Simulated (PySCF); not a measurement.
# BH3O (BH2(OH)) at PBE/STO-3G

What is the vertical singlet–triplet gap of BH3O (BH2(OH)) at PBE/STO-3G? Input form: a Python script.

The calculation is run with PySCF 2.14.0.

8 further runs of the same task are left out: 8 set aside as unsound or not needed.

## (1) The structure to begin with

The species is BH3O (5 atoms), meant as a singlet with charge 0. As SMILES, `[H]B([H])O`. The shape is that of a GFN2-xTB optimisation.

Bond lengths: B1–O4 1.325 Å, B1–H2 1.172 Å, B1–H3 1.182 Å, O4–H5 0.958 Å. Angles: B1–O4–H5 117.9°, H2–B1–O4 115.8°, H3–B1–O4 122.8°, H2–B1–H3 121.4°.

## (2) The energy at PBE/STO-3G

calc.py

```python
# BH2(OH)
from pyscf import gto, dft

mol = gto.Mole()
mol.atom = '''
B    0.270970   0.302480  -0.108500
H    1.403550   0.390040  -0.395610
H   -0.432910   1.251360  -0.080700
O   -0.159420  -0.918700   0.174490
H   -1.082200  -1.025180   0.410320
'''
mol.verbose = 4
mol.max_memory = 1860
mol.charge = 0
mol.basis = 'sto-3g'
mol.build()

mf = dft.RKS(mol)
mf.xc = 'pbe'
mf.conv_tol = 1e-10
mf.grids.level = 5
mf.kernel()
if not mf.converged:
    mf = mf.newton().run(mf.mo_coeff, mf.mo_occ)

energy = mf.e_tot
print(f'total energy: {energy:.8f} hartree')
```

On the command line:

```
$ OMP_NUM_THREADS=1 python calc.py
```

Output:

```text
PySCF version 2.14.0

[INPUT] num. atoms = 5
[INPUT] num. electrons = 16
[INPUT] charge = 0
[INPUT] spin (= nelec alpha-beta = 2S) = 0
[INPUT] symmetry False subgroup None
[INPUT] Mole.unit = angstrom
[INPUT] Symbol           X                Y                Z      unit          X                Y                Z       unit  Magmom
[INPUT]  1 B      0.270970000000   0.302480000000  -0.108500000000 AA    0.512059087973   0.571604358158  -0.205035284515 Bohr   0.0
[INPUT]  2 H      1.403550000000   0.390040000000  -0.395610000000 AA    2.652325102133   0.737068777625  -0.747594552139 Bohr   0.0
[INPUT]  3 H     -0.432910000000   1.251360000000  -0.080700000000 AA   -0.818081336585   2.364727683236  -0.152500898252 Bohr   0.0
[INPUT]  4 O     -0.159420000000  -0.918700000000   0.174490000000 AA   -0.301260138778  -1.736091390638   0.329738311475 Bohr   0.0
[INPUT]  5 H     -1.082200000000  -1.025180000000   0.410320000000 AA   -2.045061612004  -1.937309428382   0.775392423432 Bohr   0.0

nuclear repulsion = 30.8085109473902
number of shells = 9
number of NR pGTOs = 39
number of NR cGTOs = 13
basis = sto-3g
ecp = {}

******** <class 'pyscf.dft.rks.RKS'> ********
method = RKS
initial guess = minao
damping factor = 0
level_shift factor = 0
DIIS = <class 'pyscf.scf.diis.CDIIS'>
diis_start_cycle = 1
diis_space = 8
diis_damp = 0
SCF conv_tol = 1e-10
SCF conv_tol_grad = None
SCF max_cycles = 50
direct_scf = True
direct_scf_tol = 1e-13
XC library pyscf.dft.libxc version 7.0.0
    S. Lehtola, C. Steigemann, M. J.T. Oliveira, and M. A.L. Marques.,  SoftwareX 7, 1–5 (2018)
XC functionals = pbe
    J. P. Perdew, K. Burke, and M. Ernzerhof.,  Phys. Rev. Lett. 77, 3865 (1996)
    J. P. Perdew, K. Burke, and M. Ernzerhof.,  Phys. Rev. Lett. 78, 1396 (1997)
    J. P. Perdew, K. Burke, and M. Ernzerhof.,  Phys. Rev. Lett. 77, 3865 (1996)
    J. P. Perdew, K. Burke, and M. Ernzerhof.,  Phys. Rev. Lett. 78, 1396 (1997)
radial grids:
    Treutler-Ahlrichs [JCP 102, 346 (1995); DOI:10.1063/1.469408] (M4) radial grids

becke partition: Becke, JCP 88, 2547 (1988); DOI:10.1063/1.454033
pruning grids: <function nwchem_prune>
grids dens level: 5
symmetrized grids: False
atomic radii adjust function: <function treutler_atomic_radii_adjust>
small_rho_cutoff = 0
Set gradient conv threshold to 1e-05
Initial guess from minao.
tot grids = 156760
init E= -100.468457662907
  HOMO = -0.304807927368371  LUMO = -0.0121492070267298  gap/eV = 7.96365
cycle= 1 E= -100.335512742953  delta_E= 0.133  |g|= 0.454  |ddm|= 2.49
  HOMO = -0.0493204300088131  LUMO = 0.128520926926281  gap/eV = 4.83931
cycle= 2 E= -100.024457968475  delta_E= 0.311  |g|= 1.17  |ddm|= 1.68
  HOMO = -0.162956376042788  LUMO = 0.0948198636161243  gap/eV = 7.01445
cycle= 3 E= -100.402064259136  delta_E= -0.378  |g|= 0.0509  |ddm|= 1.19
  HOMO = -0.170546326211401  LUMO = 0.0788306070232949  gap/eV = 6.78589
cycle= 4 E= -100.403332609669  delta_E= -0.00127  |g|= 0.0168  |ddm|= 0.125
  HOMO = -0.170645503001277  LUMO = 0.0804955761888091  gap/eV = 6.83390
cycle= 5 E= -100.403428620667  delta_E= -9.6e-05  |g|= 0.0034  |ddm|= 0.0206
  HOMO = -0.171020892491218  LUMO = 0.0801318287394339  gap/eV = 6.83421
cycle= 6 E= -100.403432605515  delta_E= -3.98e-06  |g|= 0.000417  |ddm|= 0.00428
  HOMO = -0.17105255005974  LUMO = 0.0801396816427167  gap/eV = 6.83529
cycle= 7 E= -100.403432661416  delta_E= -5.59e-08  |g|= 4.17e-05  |ddm|= 0.000462
  HOMO = -0.17105765782543  LUMO = 0.080138869507814  gap/eV = 6.83541
cycle= 8 E= -100.403432662019  delta_E= -6.03e-10  |g|= 2.45e-06  |ddm|= 5.65e-05
  HOMO = -0.17105760266672  LUMO = 0.0801391004057028  gap/eV = 6.83541
cycle= 9 E= -100.403432662021  delta_E= -2.84e-12  |g|= 3.34e-07  |ddm|= 5.6e-06
  HOMO = -0.171057514652078  LUMO = 0.0801391386583971  gap/eV = 6.83541
Extra cycle  E= -100.403432662021  delta_E= 5.68e-14  |g|= 6.68e-07  |ddm|= 1.16e-06
converged SCF energy = -100.403432662021
total energy: -100.40343266 hartree
```

Run time: 1.6 s. Hardware: 1 thread of Arm Neoverse V2, shared host; peak memory 0.17 GiB.

## (3) The triplet, same level

input.xyz

```xyz
5
BH3O
B      0.270970     0.302480    -0.108500
H      1.403550     0.390040    -0.395610
H     -0.432910     1.251360    -0.080700
O     -0.159420    -0.918700     0.174490
H     -1.082200    -1.025180     0.410320
```

input.py

```python
from pyscf import gto, dft

system = gto.Mole()
system.atom = 'input.xyz'
system.basis = 'sto-3g'
system.charge = 0
system.max_memory = 1860
system.verbose = 3
system.spin = 2
system.build()

myscf = dft.UKS(system, xc='pbe')
myscf.grids.level = 5
myscf.conv_tol = 1e-10
myscf.kernel()
if not myscf.converged:
    myscf = myscf.newton().run(myscf.mo_coeff, myscf.mo_occ)

energy = myscf.e_tot
print('Final energy', energy)
```

On the command line:

```
$ OMP_NUM_THREADS=1 python input.py
```

Output:

```text
WARN: HOMO -0.0121492070267297 >= LUMO -0.304807927368371

WARN: HOMO 0.162778845565539 >= LUMO -0.0277757013057846

WARN: HOMO 0.110748343123498 >= LUMO -0.153824152981794

WARN: HOMO 0.0860571018582703 >= LUMO -0.164538343035301

WARN: HOMO 0.088648561367257 >= LUMO -0.166758599319281

WARN: HOMO 0.0892236041962935 >= LUMO -0.166634187314855

WARN: HOMO 0.0890344098105959 >= LUMO -0.166717706115222

WARN: HOMO 0.0890225305926862 >= LUMO -0.166726365266261

WARN: HOMO 0.0890276044526246 >= LUMO -0.166728207274024

WARN: HOMO 0.0890260515612795 >= LUMO -0.166728688361305

WARN: HOMO 0.0890261490348112 >= LUMO -0.166728700401778

WARN: HOMO 0.0890261378130264 >= LUMO -0.166728704175939

converged SCF energy = -100.152648002773  <S^2> = 2.0005439  2S+1 = 3.0003626
Final energy -100.15264800277298
```

Wall time 2.6 s (1 thread of Arm Neoverse V2, shared host); peak memory 0.18 GiB.

## (4) What came out

Level: PBE/STO-3G.

| quantity | value |
| --- | --- |
| singlet: total energy | -100.40343 Eh |
| singlet: dipole moment | 2.03 D |
| singlet: HOMO energy | -4.65 eV |
| singlet: LUMO energy | 2.18 eV |
| singlet: HOMO–LUMO gap | 6.84 eV |
| triplet: total energy | -100.15265 Eh |
| triplet: dipole moment | 2.26 D |
| triplet: ⟨S²⟩ | 2.001 |
| vertical energy of the triplet above the singlet | 6.824 eV |

In words: At this shape the triplet lies 6.82 eV (157 kcal/mol) above the singlet. In a minimal basis such a difference can be off by several eV, whatever the method.
